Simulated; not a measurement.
Input file for the program:

Input:
```yaml
crystal:
  lattice:
    - [2.3490691108, 1.3562356835, 4.3947379598]
    - [-2.3490691108, 1.3562356835, 4.3947379598]
    - [0.0, -2.712471367, 4.3947379598]
  atoms:
    - { symbol: Fe, position: [0.3453536304, 0.3453536304, 0.3453536304], spin: 0.93 }
    - { symbol: Fe, position: [0.1546463696, 0.1546463696, 0.1546463696], spin: 0.93 }
    - { symbol: Fe, position: [0.6546463696, 0.6546463696, 0.6546463696], spin: 0.93 }
    - { symbol: Fe, position: [0.8453536304, 0.8453536304, 0.8453536304], spin: 0.93 }
    - { symbol: O, position: [0.5640004693, 0.9359995307, 0.25], spin: 0.05 }
    - { symbol: O, position: [0.25, 0.5640004693, 0.9359995307], spin: 0.05 }
    - { symbol: O, position: [0.9359995307, 0.25, 0.5640004693], spin: 0.05 }
    - { symbol: O, position: [0.4359995307, 0.0640004693, 0.75], spin: 0.05 }
    - { symbol: O, position: [0.75, 0.4359995307, 0.0640004693], spin: 0.05 }
    - { symbol: O, position: [0.0640004693, 0.75, 0.4359995307], spin: 0.05 }
kpoints:
  mp_grid: { grid: [11, 11, 11] }
  band_path:
    path:
      - [[0.0, 0.0, 0.0], [0.5, 0.5, 0.5], [0.7698421963, 0.2301578037, 0.5]]  # Γ-T-H_2
      - [[0.5, -0.2301578037, 0.2301578037], [0.5, 0.0, 0.0], [0.0, 0.0, 0.0], [0.3650789018, -0.3650789018, 0.0]]  # H_0-L-Γ-S_0
      - [[0.6349210982, 0.0, 0.3650789018], [0.5, 0.0, 0.5], [0.0, 0.0, 0.0]]  # S_2-F-Γ
    npoints: 16
basis: { xc_grid: 2 }
hamiltonian:
  xc: pbesol
  pseudopotentials: { kind: paw }
magnetization: { spin_polarized: true }
scf:
  n_extra_bands: 23
  convergence: { dr2_threshold: 0.0000000001 }
  occupations: { method: gaussian, width: 0.05 }
checkpoint: { write: metal.run }
output:
  forces: true
  stress: true
  eigenvalues: true
  cutoff_correction: 700 eV
  dos:
    e_range: [-15.0, 12.0]
    de: 0.05
    nscf_kmesh: { grid: [16, 16, 16] }
    projected: { site_lists: { cell: [Fe, O] } }
```

Output (shortened):

```
Pseudopotential: Fe, paw, valence charge 16
Pseudopotential: O, paw, valence charge 6
Functional definition: PBEsol
Crystal: 10 atoms, lattice volume = 84.007 Å³
Basis set: ecut = 420 eV, 1617 PW (Γ), exchange–correlation on 72×72×72 points (8 copies of the dense FFT grid, shifted against one another)
Bands: 73, of which v1, the nominal top of the filled ones, is band 50 counted from 1 (49 counted from 0)
Symmetry: 12 space group operations
Space group: R-3c (ITA 167), of the structure as read, at distance tolerance 4.4e-5 Å
k-points: 146 of 1331
Starting moments: Σ|m| = 4.02 μB on 10 of 10 sites
SCF iter   1: F=—  HF=-21144.225224 eV  |F-HF|=—  |Δ(HF+E_count)|=         —  Δρ=1.04e-1 (↑1.04e-1 ↓7.88e-2)  dr2=2.19e1  dr2_m=2.87e-1  M=4.000 μB ∫|m|=4.032 μB  β_m=0.30  ethr=3.10e-3  ⟨swp⟩=5.7  Hψ=75802  notcnv=0  defer=101
Mixer restart at iter 1: flushing history
preconditioner: auto → Kerker (q_TF=auto, 2.809 Å⁻¹)
spin=Collinear: Kerker preconditioning applied to the charge; magnetization (m = ρ↑ − ρ↓) channel mixes plain (no charge-response kernel on spin).
SCF iter   2: F=—  HF=-21148.712357 eV  |F-HF|=—  |Δ(HF+E_count)|=    4.49e0  Δρ=5.53e-2 (↑5.53e-2 ↓3.98e-2)  dr2=5.34e0  dr2_m=1.48e-1  M=4.000 μB ∫|m|=4.040 μB  β_m=0.42  ethr=3.10e-3  ⟨swp⟩=3.8  Hψ=42933  notcnv=0  defer=4326
SCF iter   3: F=—  HF=-21155.230973 eV  |F-HF|=—  |Δ(HF+E_count)|=    6.52e0  Δρ=2.44e-2 (↑2.44e-2 ↓2.12e-2)  dr2=9.16e-1  dr2_m=3.57e-2  M=4.000 μB ∫|m|=4.056 μB  β_m=0.68  ethr=3.10e-3  ⟨swp⟩=2.2  Hψ=29418  notcnv=0  defer=4316
SCF iter   4: F=—  HF=-21158.101126 eV  |F-HF|=—  |Δ(HF+E_count)|=    2.87e0  Δρ=1.41e-2 (↑1.38e-2 ↓1.41e-2)  dr2=4.73e-1  dr2_m=1.47e-3  M=4.000 μB ∫|m|=4.069 μB  β_m=0.81  ethr=9.16e-4  ⟨swp⟩=2.9  Hψ=34375  notcnv=0  defer=4302
SCF iter   5: F=—  HF=-21158.146672 eV  |F-HF|=—  |Δ(HF+E_count)|=   4.55e-2  Δρ=2.91e-3 (↑2.82e-3 ↓2.91e-3)  dr2=2.67e-2  dr2_m=1.74e-4  M=4.000 μB ∫|m|=4.072 μB  β_m=0.90  ethr=4.73e-4  ⟨swp⟩=3.6  Hψ=36199  notcnv=0  defer=4302
SCF iter   6: F=—  HF=-21158.150228 eV  |F-HF|=—  |Δ(HF+E_count)|=   3.56e-3  Δρ=2.25e-3 (↑2.11e-3 ↓2.25e-3)  dr2=1.41e-2  dr2_m=1.47e-5  M=4.000 μB ∫|m|=4.071 μB  β_m=0.95  ethr=2.67e-5  ⟨swp⟩=2.9  Hψ=40869  notcnv=0  defer=4312
SCF iter   7: F=—  HF=-21158.151396 eV  |F-HF|=—  |Δ(HF+E_count)|=   1.17e-3  Δρ=4.26e-4 (↑4.26e-4 ↓4.01e-4)  dr2=5.14e-4  dr2_m=6.51e-6  M=4.000 μB ∫|m|=4.071 μB  β_m=0.98  ethr=1.41e-5  ⟨swp⟩=2.9  Hψ=36427  notcnv=0  defer=4312
SCF iter   8: F=—  HF=-21158.151665 eV  |F-HF|=—  |Δ(HF+E_count)|=   2.69e-4  Δρ=1.68e-4 (↑1.41e-4 ↓1.68e-4)  dr2=6.17e-5  dr2_m=1.90e-6  M=4.000 μB ∫|m|=4.071 μB  β_m=0.99  ethr=5.14e-7  ⟨swp⟩=2.0  Hψ=28897  notcnv=0  defer=4312
SCF iter  15: F=-21158.151693 eV  HF=-21158.151693 eV  |F-HF|=7.28e-12  |Δ(HF+E_count)|=    0.00e0  Δρ=3.85e-8 (↑3.85e-8 ↓3.62e-8)  dr2=2.91e-12  dr2_m=6.70e-15  M=4.000 μB ∫|m|=4.071 μB  ethr=1.00e-12  ⟨swp⟩=9.2  Hψ=106573  notcnv=0
SCF 1 converged in 15 iterations: F = -21158.151693 eV  dr2 = 2.91e-12
NSCF: frozen V_eff on 115 k-points
NSCF: frozen V_eff on 417 k-points
SCF converged after 15 iterations
Magnetization: 4.0000 μB (52.0000 up, 48.0000 down)
Absolute magnetization: 4.0736 μB (∫|ρ↑−ρ↓|, with the PAW one-centre terms)
Spin contamination: 0.0309 ħ² per cell (⟨S²⟩ above its minimum at these occupations)
Per-site moments (μB) at R_I (Å): [(0.8532624362692225, 0.7702800622051754), (0.8532624362692225, 0.7702800622051754), (0.8532624362692223, 0.7702800622051753), (0.8532624362692225, 0.7702800622051758), (0.03309489888345296, 0.7702800622051756), …
Free energy (F): -21158.151693 eV
Harris-Foulkes:  -21158.151693 eV  (|F-HF|=7.28e-12)
Internal energy: -21158.138191 eV  (E = F + TS)
E sigma→0 (E₀):  -21158.144942 eV
Entropy (-TS):   -0.013502 eV (-1.350 meV/atom)
Estimated correction to a cutoff of 700 eV: -0.057401 eV
Fermi energy:    14.590204 eV
--- Per-component energies (eV) ---
  E_band       = -1006.283211
  E_kinetic    = 2450.092339
  E_local      = -11351.077232  (includes V_loc(G=0)·N_el)
  E_nonlocal   = 1166.523364
  E_hartree    = 4637.390060
  E_xc         = -904.393749
  E_vxc        = -1165.591937  (∫ρ·V_xc dr)
  E_paw        = -6241.609660  (= ΣΔE_a)
  E_vpaw       = -1381.028607  (= ΣTr[D̂ρ^β])
  E_aug_tail   = 0.018584  (compensation charges beyond the density's cutoff)
  E_ewald      = -10916.010432
  E_core_change = 0.928534  (= ΣΔE_core)
  E_smearing   = -0.013502  (= −TS)
  E_closure    = 0.000000  (closes the sum)
  Σ components = -21158.151693   (vs F -21158.151693, Δ=0.00e0)
  [band-id]    e_kinetic+e_local+e_nonlocal+2·e_hartree+e_vxc+e_vpaw+e_augmentation_tail = -1006.283369   (vs E_band -1006.283211, Δ=-1.58e-4)
--- Forces (eV/Å), atoms counted from 1 ---
  atom   1  Fe     0.00000000     0.00000000     0.00110986
  atom   2  Fe     0.00000000     0.00000000    -0.00110986
  atom   3  Fe     0.00000000     0.00000000    -0.00110986
  atom   4  Fe     0.00000000     0.00000000     0.00110986
  atom   5  O      0.00070828     0.00000000     0.00000000
  atom   6  O     -0.00035414     0.00061339     0.00000000
  atom   7  O     -0.00035414    -0.00061339     0.00000000
  atom   8  O     -0.00070828     0.00000000     0.00000000
  atom   9  O      0.00035414    -0.00061339     0.00000000
  atom  10  O      0.00035414     0.00061339     0.00000000
  max |Σ_I F_I| component: 5.75e-18 eV/Å
--- Stress (GPa, compression-positive) ---
       -0.002968       0.000000       0.000000
        0.000000      -0.002968       0.000000
        0.000000       0.000000       0.003343
  P = ⅓ Tr σ = -0.0009 GPa (-0.009 kbar)
--- Band table (eV; the first three rows and the last of 292) ---
  k-point 0 ↑: bands = ["-73.3818", "-73.3659", "-73.3654", "-73.3513", "-39.8470", "-39.8167", "-39.6992", "-39.6896", "-39.5348", "-39.5348", "-39.5175", "-39.5175", "-39.4492", "-39.4492", "-39.4479", "-39.4479", "-7.0260", "-4.9394", "-4.9217", "-4.9217", …
  k-point 1 ↑: bands = ["-73.3815", "-73.3665", "-73.3649", "-73.3516", "-39.8462", "-39.8171", "-39.6992", "-39.6900", "-39.5349", "-39.5341", "-39.5184", "-39.5159", "-39.4512", "-39.4487", "-39.4481", "-39.4475", "-6.9824", "-4.9498", "-4.9300", "-4.9234", …
  k-point 2 ↑: bands = ["-73.3805", "-73.3675", "-73.3639", "-73.3525", "-39.8440", "-39.8184", "-39.6992", "-39.6912", "-39.5351", "-39.5317", "-39.5209", "-39.5115", "-39.4566", "-39.4497", "-39.4469", "-39.4463", "-6.8542", "-5.0163", "-4.9367", "-4.9281", …
  k-point 145 ↓: bands = ["-72.3166", "-72.3160", "-72.2962", "-72.2957", "-38.7104", "-38.7088", "-38.5802", "-38.5796", "-38.5459", "-38.5449", "-38.5373", "-38.5347", "-38.4601", "-38.4583", "-38.4545", "-38.4529", "-6.0452", "-5.9509", "-4.7862", …
```

Cost: roughly 10 core-minutes on shared cores.

The cell was relaxed with PBEsol under the symmetry of its start. The final state is low-spin and ferromagnetic, chosen from 5 collinear starts, all low-spin (0.93 μB per Fe) and at this state's volume, compared on coarse meshes (ties went to the first, and starts can fall back to one state), not a proven ground state. Real hematite is a high-spin antiferromagnet. The volume of this low-spin state lies 16 % below the measured one (room temperature; 300 K; as given in Stixrude, Lithgow-Bertelloni (2024), HeFESTo parameters 010123, as shipped in burnman 2.1.0). No Hubbard U is applied. The measured gap is 2.60 eV (photoemission and inverse photoemission; temperature not stated; as given in Gareth S. Parkinson, Surface Science Reports (2016), arXiv:1602.06774), whereas this low-spin state is metallic.

Potentials: the later of the program's two PAW sets.

The program is a plane-wave DFT code.
